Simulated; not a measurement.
According to plane-wave PAW HSE06, BaTiO₃ in the cubic perovskite structure (Pm-3m) relaxes to a = 3.977 Å. Ba has 12 nearest neighbours from 2.81 Å (cuboctahedral); Ti has 6 nearest neighbours from 1.99 Å (octahedral).

The Kohn–Sham gap is 3.25 eV (indirect). The valence maximum lies at R and the conduction minimum at Γ.

An equation-of-state fit gives a bulk modulus of 186 GPa. Bader charges are Ba +1.59, Ti +2.41, O -1.33 e.

Measured, for comparison: gap (eV) 3.20 [temperature not stated; as given in Yu-ichiro Matsushita, Kazuma Nakamura, Atsushi Oshiyama, Physical Review B (2011), arXiv:1104.2769] against 3.25 (no spin–orbit coupling); a (Å) 4.001 [high temperature; as given in Yubo Zhang, Jianwei Sun, John P. Perdew et al., Physical review. B. (2017), arXiv:1702.04817] against 3.977; B₀ (GPa) 162 [temperature not stated; as given in Yu-ichiro Matsushita, Kazuma Nakamura, Atsushi Oshiyama, Physical Review B (2011), arXiv:1104.2769] against 186. The calculation is for a static lattice.

This is a known high-temperature phase of the composition, computed here at zero pressure and temperature. The cell was relaxed with HSE06 under the symmetry of its start; its stability against distortions is not shown here. The run is not spin-polarised. The hybrid was solved on a coarse mesh, the path and, where they were found, the r²SCAN edge points; its band edges are the extreme levels among these. Spin–orbit coupling is left out wherever it is not named.

Potentials: the later of the program's two PAW sets.
